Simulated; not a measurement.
# AlBH (doublet): PBE, r2SCAN, PBE0, B3LYP, wB97M-V, B2PLYP, PBE-QIDH over vertical spin and charge gaps, cc-pVDZ

How well do these functionals follow the top wave-function level for AlBH (doublet) over vertical spin and charge gaps?

Method: cc-pVDZ, all electrons in the functionals, frozen cores in the correlation of double hybrids and RPA; program: unnamed code, Gaussian basis.

The runs, in order: PBE, r2SCAN, PBE0, B3LYP, wB97M-V, B2PLYP, PBE-QIDH, at charge 0, doublet; charge 0, quartet; charge 1, singlet; charge 1, triplet (not every functional at every point).

7 further runs of the same task are left out: 4 for a known fault of the program, 3 set aside as unsound or not needed.

### Step 1. What is computed

The geometry is a PBE0/def2-TZVP stationary point (not a proven minimum).

3 atoms, charge 0, spin multiplicity 2.

Atoms are counted from 1 here; the program's logs count them from 0.

Bond lengths: B1–Al2 2.077 Å, Al2–H3 1.601 Å. Angles: B1–Al2–H3 125.0°.

As a file:

```
B     0.0000   -0.1388    1.5159
Al    0.0000    0.0968   -0.5473
H     0.0000   -1.1027   -1.6081
```

No dispersion term is added; wB97M-V holds VV10 nonlocal correlation. B3LYP takes the VWN-RPA correlation.

The geometry shown and the zero of energy belong to the point charge 0, doublet. The yardstick, FCI, and other wave-function levels (R restricted, U unrestricted, valence and pair active spaces) come from earlier runs.

### Step 2. PBE, charge 0, doublet

The input, in.yaml:

```yaml
crystal:
  periodic: [false, false, false]
  atoms:
    - {symbol: B, position_ang: [0.000000, -0.138799, 1.515922]}
    - {symbol: Al, position_ang: [0.000000, 0.096806, -0.547327]}
    - {symbol: H, position_ang: [0.000000, -1.102664, -1.608146]}
basis:
  gaussian: {orbitals: cc-pVDZ}
magnetization: {spin_polarized: true, initial_magnetization: 1}
hamiltonian: {xc: {name: PBE}}
output: {orbitals: {seedname: orbitals}}
```

Run with:

```bash
> dft run in.yaml --threads 1 --pin off --events-out ev --progress --plain --max-ram 2816MiB --backend cpu
```

The log of the run (excerpt; [...] marks lines left out):

```text
Functional definition: PBE
  name "PBE"
  cite "Perdew, Burke & Ernzerhof, Phys. Rev. Lett. 77, 3865 (1996) doi:10.1103/PhysRevLett.77.3865"
  parent pbe
[...]
465 factors; their error is unknown
[...]
mean field -7278.96396687 eV, -267.4969919235 hartree, gradient 2.8e-6 eV, S^2 1.284076; 17 other end points of the search recorded, 0 dependent functions left out
reference -7278.96399929 eV, -267.4969931148 hartree; 10, 9 occupied and 27, 28 virtual orbitals, 465 factors
Total energy: -7278.96399929 eV, -267.4969931148 hartree
```

It took 4.7 s on 1 thread of AMD EPYC 7R13, shared host.

From the report: ⟨S²⟩ of the determinant 1.284 (pure doublet: 0.75). The determinant is far from a pure spin state, so its energy mixes those of several spin states (harmless only where they are near-degenerate, as at dissociation).

### Step 3. PBE, charge 0, quartet

in.yaml: that of step 2 with these lines changed.

```diff
@@ -8,3 +8,3 @@
   gaussian: {orbitals: cc-pVDZ}
-magnetization: {spin_polarized: true, initial_magnetization: 1}
+magnetization: {spin_polarized: true, initial_magnetization: 3}
 hamiltonian: {xc: {name: PBE}}
```

Launched as before.

The log of the run (excerpt; [...] marks lines left out):

```text
Functional definition: PBE
  name "PBE"
  cite "Perdew, Burke & Ernzerhof, Phys. Rev. Lett. 77, 3865 (1996) doi:10.1103/PhysRevLett.77.3865"
  parent pbe
[...]
465 factors; their error is unknown
[...]
mean field -7278.84813262 eV, -267.4927350933 hartree, gradient 3.7e-5 eV, S^2 3.754737; 0 other end points of the search recorded, 0 dependent functions left out
reference -7278.84816790 eV, -267.4927363898 hartree; 11, 8 occupied and 26, 29 virtual orbitals, 465 factors
Total energy: -7278.84816790 eV, -267.4927363898 hartree
```

It took 0.65 s on 1 thread of AMD EPYC 7R13, shared host.

From the report: ⟨S²⟩ of the determinant 3.755 (pure quartet: 3.75).

From charge 0, doublet: +11.2 kJ/mol.

### Step 4. PBE, charge 1, singlet

in.yaml: that of step 3 with these lines changed.

```diff
@@ -8,3 +8,4 @@
   gaussian: {orbitals: cc-pVDZ}
-magnetization: {spin_polarized: true, initial_magnetization: 3}
+total_charge: 1
+magnetization: {spin_polarized: true, initial_magnetization: 0}
 hamiltonian: {xc: {name: PBE}}
```

Same command.

The log of the run (excerpt; [...] marks lines left out):

```text
Functional definition: PBE
  name "PBE"
  cite "Perdew, Burke & Ernzerhof, Phys. Rev. Lett. 77, 3865 (1996) doi:10.1103/PhysRevLett.77.3865"
  parent pbe
[...]
465 factors; their error is unknown
[...]
mean field -7271.12076608 eV, -267.2087596109 hartree, gradient 3.0e-6 eV, S^2 0.630497; 12 other end points of the search recorded, 0 dependent functions left out
reference -7271.12080307 eV, -267.2087609702 hartree; 9, 9 occupied and 28, 28 virtual orbitals, 465 factors
Total energy: -7271.12080307 eV, -267.2087609702 hartree
```

It took 4.8 s on 1 thread of AMD EPYC 7R13, shared host.

From the report: ⟨S²⟩ of the determinant 0.630 (pure singlet: 0.00). The determinant is far from a pure spin state, so its energy mixes those of several spin states (harmless only where they are near-degenerate, as at dissociation).

From charge 0, doublet: +756.8 kJ/mol.

### Step 5. PBE, charge 1, triplet

in.yaml: that of step 4 with these lines changed.

```diff
@@ -9,3 +9,3 @@
 total_charge: 1
-magnetization: {spin_polarized: true, initial_magnetization: 0}
+magnetization: {spin_polarized: true, initial_magnetization: 2}
 hamiltonian: {xc: {name: PBE}}
```

The command is unchanged.

The log of the run (excerpt; [...] marks lines left out):

```text
Functional definition: PBE
  name "PBE"
  cite "Perdew, Burke & Ernzerhof, Phys. Rev. Lett. 77, 3865 (1996) doi:10.1103/PhysRevLett.77.3865"
  parent pbe
[...]
465 factors; their error is unknown
[...]
mean field -7270.95385148 eV, -267.2026256125 hartree, gradient 2.2e-6 eV, S^2 2.009206; 7 other end points of the search recorded, 0 dependent functions left out
reference -7270.95389014 eV, -267.2026270331 hartree; 10, 8 occupied and 27, 29 virtual orbitals, 465 factors
Total energy: -7270.95389014 eV, -267.2026270331 hartree
```

It took 5.5 s on 1 thread of AMD EPYC 7R13, shared host.

From the report: ⟨S²⟩ of the determinant 2.009 (pure triplet: 2.00).

From charge 0, doublet: +772.9 kJ/mol.

### Step 6. r2SCAN, charge 0, doublet

The input, in.yaml:

```yaml
crystal:
  periodic: [false, false, false]
  atoms:
    - {symbol: B, position_ang: [0.000000, -0.138799, 1.515922]}
    - {symbol: Al, position_ang: [0.000000, 0.096806, -0.547327]}
    - {symbol: H, position_ang: [0.000000, -1.102664, -1.608146]}
basis:
  gaussian: {orbitals: cc-pVDZ}
magnetization: {spin_polarized: true, initial_magnetization: 1}
hamiltonian: {xc: {name: r2SCAN}}
output: {forces: true}
```

Same command.

The log of the run:

```text
Functional definition: r2SCAN
  name "r2SCAN"
  cite "Furness, Kaplan, Ning, Perdew & Sun, J. Phys. Chem. Lett. 11, 8208 (2020) doi:10.1021/acs.jpclett.0c02405"
  cite "Furness, Kaplan, Ning, Perdew & Sun, J. Phys. Chem. Lett. 11, 9248 (2020) doi:10.1021/acs.jpclett.0c03077"
  parent r2scan
  parameter k0 = 0.174
  parameter k1 = 0.065
  parameter a1 = 4.9479
  exchange = r2scan_x(k0 = k0, k1 = k1, a1 = a1)
  correlation = r2scan_c
465 factors; their error is unknown
mean field evaluation 1: about -7280.6231 eV, gradient 1.2e1 eV
mean field evaluation 2: about -7268.3339 eV, gradient 2.9e1 eV
mean field evaluation 4: about -7282.3287 eV, gradient 3.2e0 eV
mean field evaluation 8: about -7282.4102 eV, gradient 6.2e-1 eV
mean field evaluation 16: about -7282.7347 eV, gradient 4.0e-5 eV
mean field evaluation 32: about -7282.6189 eV, gradient 7.0e-2 eV
mean field evaluation 64: about -7282.7347 eV, gradient 2.9e-3 eV
mean field evaluation 96: about -7282.2110 eV, gradient 5.0e-1 eV
mean field -7282.73469226 eV, -267.6355635257 hartree, gradient 9.1e-6 eV, S^2 1.492340; 11 other end points of the search recorded, 0 dependent functions left out
the calculation of the forces begins
reference -7282.73470514 eV, -267.6355639991 hartree; 10, 9 occupied and 27, 28 virtual orbitals, 465 factors
Total energy: -7282.73470514 eV, -267.6355639991 hartree
Atom 0 at     0.000000    -0.138799     1.515922 Å, force    -0.000000     0.026706    -0.003796 eV/Å
Atom 1 at     0.000000     0.096806    -0.547327 Å, force     0.000000     0.016590     0.087279 eV/Å
Atom 2 at     0.000000    -1.102664    -1.608146 Å, force    -0.000000    -0.043296    -0.083484 eV/Å
Dipole moment:    -0.000000     0.168015    -0.233973 e Å
```

It took 8.5 s on 1 thread of AMD EPYC 7R13, shared host.

From the report: ⟨S²⟩ of the determinant 1.492 (pure doublet: 0.75). The determinant is far from a pure spin state, so its energy mixes those of several spin states (harmless only where they are near-degenerate, as at dissociation).

### Step 7. r2SCAN, charge 0, quartet

in.yaml: that of step 6 with these lines changed.

```diff
@@ -8,3 +8,3 @@
   gaussian: {orbitals: cc-pVDZ}
-magnetization: {spin_polarized: true, initial_magnetization: 1}
+magnetization: {spin_polarized: true, initial_magnetization: 3}
 hamiltonian: {xc: {name: r2SCAN}}
```

Launched as before.

The log of the run:

```text
Functional definition: r2SCAN
  name "r2SCAN"
  cite "Furness, Kaplan, Ning, Perdew & Sun, J. Phys. Chem. Lett. 11, 8208 (2020) doi:10.1021/acs.jpclett.0c02405"
  cite "Furness, Kaplan, Ning, Perdew & Sun, J. Phys. Chem. Lett. 11, 9248 (2020) doi:10.1021/acs.jpclett.0c03077"
  parent r2scan
  parameter k0 = 0.174
  parameter k1 = 0.065
  parameter a1 = 4.9479
  exchange = r2scan_x(k0 = k0, k1 = k1, a1 = a1)
  correlation = r2scan_c
465 factors; their error is unknown
mean field evaluation 1: about -7280.5915 eV, gradient 1.3e1 eV
mean field evaluation 2: about -7274.0459 eV, gradient 2.5e1 eV
mean field evaluation 4: about -7282.6397 eV, gradient 2.5e0 eV
mean field evaluation 8: about -7282.6894 eV, gradient 8.2e-2 eV
mean field evaluation 16: about -7282.6895 eV, gradient 5.4e-5 eV
mean field -7282.68949749 eV, -267.6339026486 hartree, gradient 5.4e-5 eV, S^2 3.763553; 0 other end points of the search recorded, 0 dependent functions left out
the calculation of the forces begins
reference -7282.68951072 eV, -267.6339031346 hartree; 11, 8 occupied and 26, 29 virtual orbitals, 465 factors
Total energy: -7282.68951072 eV, -267.6339031346 hartree
Atom 0 at     0.000000    -0.138799     1.515922 Å, force    -0.000000     0.348851    -0.770371 eV/Å
Atom 1 at     0.000000     0.096806    -0.547327 Å, force     0.000000    -0.644833     0.957359 eV/Å
Atom 2 at     0.000000    -1.102664    -1.608146 Å, force    -0.000000     0.295982    -0.186988 eV/Å
Dipole moment:    -0.000000     0.103839    -0.265047 e Å
```

Run time: 1.7 s. Hardware: 1 thread of AMD EPYC 7R13, shared host.

From the report: ⟨S²⟩ of the determinant 3.764 (pure quartet: 3.75).

From charge 0, doublet: +4.4 kJ/mol.

### Step 8. r2SCAN, charge 1, singlet

in.yaml: that of step 7 with these lines changed.

```diff
@@ -8,3 +8,4 @@
   gaussian: {orbitals: cc-pVDZ}
-magnetization: {spin_polarized: true, initial_magnetization: 3}
+total_charge: 1
+magnetization: {spin_polarized: true, initial_magnetization: 0}
 hamiltonian: {xc: {name: r2SCAN}}
```

Same command.

The log of the run:

```text
Functional definition: r2SCAN
  name "r2SCAN"
  cite "Furness, Kaplan, Ning, Perdew & Sun, J. Phys. Chem. Lett. 11, 8208 (2020) doi:10.1021/acs.jpclett.0c02405"
  cite "Furness, Kaplan, Ning, Perdew & Sun, J. Phys. Chem. Lett. 11, 9248 (2020) doi:10.1021/acs.jpclett.0c03077"
  parent r2scan
  parameter k0 = 0.174
  parameter k1 = 0.065
  parameter a1 = 4.9479
  exchange = r2scan_x(k0 = k0, k1 = k1, a1 = a1)
  correlation = r2scan_c
465 factors; their error is unknown
mean field evaluation 1: about -7272.7209 eV, gradient 1.1e1 eV
mean field evaluation 2: about -7265.7376 eV, gradient 2.2e1 eV
mean field evaluation 4: about -7274.2593 eV, gradient 3.2e0 eV
mean field evaluation 8: about -7274.3666 eV, gradient 9.7e-2 eV
mean field evaluation 16: about -7274.3668 eV, gradient 1.1e-5 eV
mean field evaluation 32: about -7274.7765 eV, gradient 2.9e-5 eV
mean field evaluation 64: about -7274.7765 eV, gradient 2.6e-2 eV
mean field evaluation 96: about -7274.2670 eV, gradient 3.5e-3 eV
mean field evaluation 128: about -7274.5124 eV, gradient 1.3e0 eV
mean field -7274.77653923 eV, -267.3431067959 hartree, gradient 4.7e-8 eV, S^2 0.786126; 11 other end points of the search recorded, 0 dependent functions left out
the calculation of the forces begins
reference -7274.77655282 eV, -267.3431072956 hartree; 9, 9 occupied and 28, 28 virtual orbitals, 465 factors
Total energy: -7274.77655282 eV, -267.3431072956 hartree
Atom 0 at     0.000000    -0.138799     1.515922 Å, force    -0.000000    -0.022611     1.762580 eV/Å
Atom 1 at     0.000000     0.096806    -0.547327 Å, force     0.000000    -0.333370    -1.770093 eV/Å
Atom 2 at     0.000000    -1.102664    -1.608146 Å, force    -0.000000     0.355981     0.007513 eV/Å
Dipole moment:     0.000000     0.236493     0.049788 e Å
```

Run time: 11 s. Hardware: 1 thread of AMD EPYC 7R13, shared host.

From the report: ⟨S²⟩ of the determinant 0.786 (pure singlet: 0.00). The determinant is far from a pure spin state, so its energy mixes those of several spin states (harmless only where they are near-degenerate, as at dissociation).

From charge 0, doublet: +767.8 kJ/mol.

### Step 9. r2SCAN, charge 1, triplet

in.yaml: that of step 8 with these lines changed.

```diff
@@ -9,4 +9,3 @@
 total_charge: 1
-magnetization: {spin_polarized: true, initial_magnetization: 0}
+magnetization: {spin_polarized: true, initial_magnetization: 2}
 hamiltonian: {xc: {name: r2SCAN}}
-output: {forces: true}
```

The command is unchanged.

The log of the run (excerpt; [...] marks lines left out):

```text
Functional definition: r2SCAN
  name "r2SCAN"
  cite "Furness, Kaplan, Ning, Perdew & Sun, J. Phys. Chem. Lett. 11, 8208 (2020) doi:10.1021/acs.jpclett.0c02405"
  cite "Furness, Kaplan, Ning, Perdew & Sun, J. Phys. Chem. Lett. 11, 9248 (2020) doi:10.1021/acs.jpclett.0c03077"
  parent r2scan
[...]
465 factors; their error is unknown
[...]
mean field -7274.72281350 eV, -267.3411324117 hartree, gradient 1.8e-6 eV, S^2 2.011614; 7 other end points of the search recorded, 0 dependent functions left out
reference -7274.72282735 eV, -267.3411329208 hartree; 10, 8 occupied and 27, 29 virtual orbitals, 465 factors
Total energy: -7274.72282735 eV, -267.3411329208 hartree
```

It took 13 s on 1 thread of AMD EPYC 7R13, shared host.

From the report: ⟨S²⟩ of the determinant 2.012 (pure triplet: 2.00).

From charge 0, doublet: +773.0 kJ/mol.

### Step 10. PBE0, charge 0, doublet

in.yaml: that of step 9 with these lines changed.

```diff
@@ -8,4 +8,4 @@
   gaussian: {orbitals: cc-pVDZ}
-total_charge: 1
-magnetization: {spin_polarized: true, initial_magnetization: 2}
-hamiltonian: {xc: {name: r2SCAN}}
+magnetization: {spin_polarized: true, initial_magnetization: 1}
+hamiltonian: {xc: {name: PBE0}}
+output: {forces: true, orbitals: {seedname: orbitals}}
```

The command is unchanged.

The log of the run:

```text
Functional definition: PBE0
  name "PBE0"
  cite "Adamo & Barone, J. Chem. Phys. 110, 6158 (1999) doi:10.1063/1.478522"
  cite "Perdew, Burke & Ernzerhof, Phys. Rev. Lett. 77, 3865 (1996) doi:10.1103/PhysRevLett.77.3865"
  parent pbe
  parameter a = 0.25
  parameter kappa = 0.804
  parameter beta = 0.06672455060314922
  exchange = (1 - a)*pbe_x(kappa = kappa, mu = beta*pi^2/3) + a*exact_x
  correlation = pbe_c(beta = beta)
357 factors; integrals over basis functions are off by at most 1.1e-3 eV
mean field evaluation 1: about -7278.6540 eV, gradient 8.5e0 eV
mean field evaluation 2: about -7275.9291 eV, gradient 1.7e1 eV
mean field evaluation 4: about -7279.4532 eV, gradient 5.3e-1 eV
mean field evaluation 8: about -7279.4897 eV, gradient 2.9e-1 eV
mean field evaluation 16: about -7279.7182 eV, gradient 3.5e-4 eV
mean field evaluation 32: about -7279.5896 eV, gradient 4.2e-1 eV
mean field evaluation 64: about -7279.4731 eV, gradient 8.4e-2 eV
mean field evaluation 96: about -7279.5475 eV, gradient 7.5e-2 eV
mean field -7279.71821596 eV, -267.5247100664 hartree, gradient 9.5e-6 eV, S^2 1.422655; 10 other end points of the search recorded, 0 dependent functions left out
the calculation of the forces begins
reference -7279.71824063 eV, -267.5247109730 hartree; 10, 9 occupied and 27, 28 virtual orbitals, 357 factors
Total energy: -7279.71824063 eV, -267.5247109730 hartree
Atom 0 at     0.000000    -0.138799     1.515922 Å, force     0.000000    -0.013687     0.121180 eV/Å
Atom 1 at     0.000000     0.096806    -0.547327 Å, force    -0.000000     0.109234    -0.036419 eV/Å
Atom 2 at     0.000000    -1.102664    -1.608146 Å, force     0.000000    -0.095547    -0.084762 eV/Å
Dipole moment:    -0.000000     0.163972    -0.248467 e Å
```

Wall time 4.2 s (1 thread of AMD EPYC 7R13, shared host).

From the report: ⟨S²⟩ of the determinant 1.423 (pure doublet: 0.75). The determinant is far from a pure spin state, so its energy mixes those of several spin states (harmless only where they are near-degenerate, as at dissociation).

The fields below are evaluated on a grid from the run's orbitals.

Frontier orbitals at PBE0/cc-pVDZ (alpha spin), with the share of their density that lies nearest to each atom:

```csv
orbital,energy (eV),lies on
HOMO,-5.76,B1 74 %; Al2 24 %
LUMO,-3.20,B1 55 %; Al2 39 %
```

ELF in a plane through or near 3 of the atoms.

Ten even steps from ' ' (0.00) to '@' (1.00):
```
                                                        
                                                        
                                        ..              
              ....::..              ..::----::..        
            --++****==::        ..::--++++++++==::      
          --##@@@@@@%%++::    ..::--==**######**==..    
        ==%%@@@@@@@@@@@@++....--==++++##%%@@@@%%##--    
      ..**@@@@@@@@@@@@@@**::::++****--==%%@@@@@@%%==..  
      ::##@@@@@@@@@@@@@@**::--**##**....==%%@@@@%%==..  
      ::##@@@@@@@@@@@@##..  ..++%%**==##::##@@@@%%==..  
        ++@@@@@@@@@@##::==##--::##@@++  ..**%%##**::    
        --##@@@@@@@@==::##++**..**%%##----==++++==..    
        ..--++##%%##::  ##%%==..**%%##--::::::::..      
            ::--==++--....==..::####++..                
              ..::++****++++**%%%%**--                  
                ..++##%%@@@@@@@@%%++--                  
                ..++%%@@@@@@@@@@%%++::                  
                ..++##@@@@@@@@%%##++::                  
                  ::==**##%%##**==::..                  
                    ..--======--..                      
```
The map spans 8.7 Å across and 6.3 Å up, centred on the molecule. Atoms in the plane (x, y in Å): B1 (1.7, 0.2), Al2 (-0.2, -0.5), H3 (-1.5, 0.3).

On the surface of density 0.002 e/bohr³ the electrostatic potential runs from -0.47 V near B1 to 1.90 V near Al2.

The spin density lies nearest to B1 65 %; Al2 31 % (beta excess).

### Step 11. PBE0, charge 0, quartet

in.yaml: that of step 10 with these lines changed.

```diff
@@ -8,3 +8,3 @@
   gaussian: {orbitals: cc-pVDZ}
-magnetization: {spin_polarized: true, initial_magnetization: 1}
+magnetization: {spin_polarized: true, initial_magnetization: 3}
 hamiltonian: {xc: {name: PBE0}}
```

Same command.

The log of the run:

```text
Functional definition: PBE0
  name "PBE0"
  cite "Adamo & Barone, J. Chem. Phys. 110, 6158 (1999) doi:10.1063/1.478522"
  cite "Perdew, Burke & Ernzerhof, Phys. Rev. Lett. 77, 3865 (1996) doi:10.1103/PhysRevLett.77.3865"
  parent pbe
  parameter a = 0.25
  parameter kappa = 0.804
  parameter beta = 0.06672455060314922
  exchange = (1 - a)*pbe_x(kappa = kappa, mu = beta*pi^2/3) + a*exact_x
  correlation = pbe_c(beta = beta)
357 factors; integrals over basis functions are off by at most 1.1e-3 eV
mean field evaluation 1: about -7278.3842 eV, gradient 9.8e0 eV
mean field evaluation 2: about -7277.1809 eV, gradient 1.4e1 eV
mean field evaluation 4: about -7279.5690 eV, gradient 8.3e-1 eV
mean field evaluation 8: about -7279.6203 eV, gradient 1.5e-1 eV
mean field evaluation 16: about -7279.6222 eV, gradient 2.3e-3 eV
mean field -7279.62217639 eV, -267.5211806772 hartree, gradient 3.8e-5 eV, S^2 3.758912; 3 other end points of the search recorded, 0 dependent functions left out
the calculation of the forces begins
reference -7279.62220299 eV, -267.5211816546 hartree; 11, 8 occupied and 26, 29 virtual orbitals, 357 factors
Total energy: -7279.62220299 eV, -267.5211816546 hartree
Atom 0 at     0.000000    -0.138799     1.515922 Å, force     0.000000     0.339297    -0.829966 eV/Å
Atom 1 at     0.000000     0.096806    -0.547327 Å, force    -0.000000    -0.610140     1.011048 eV/Å
Atom 2 at     0.000000    -1.102664    -1.608146 Å, force     0.000000     0.270843    -0.181083 eV/Å
Dipole moment:    -0.000000     0.091545    -0.272758 e Å
```

Wall time 1 s (1 thread of AMD EPYC 7R13, shared host).

From the report: ⟨S²⟩ of the determinant 3.759 (pure quartet: 3.75).

From charge 0, doublet: +9.3 kJ/mol.

[end of part 1 of 3]
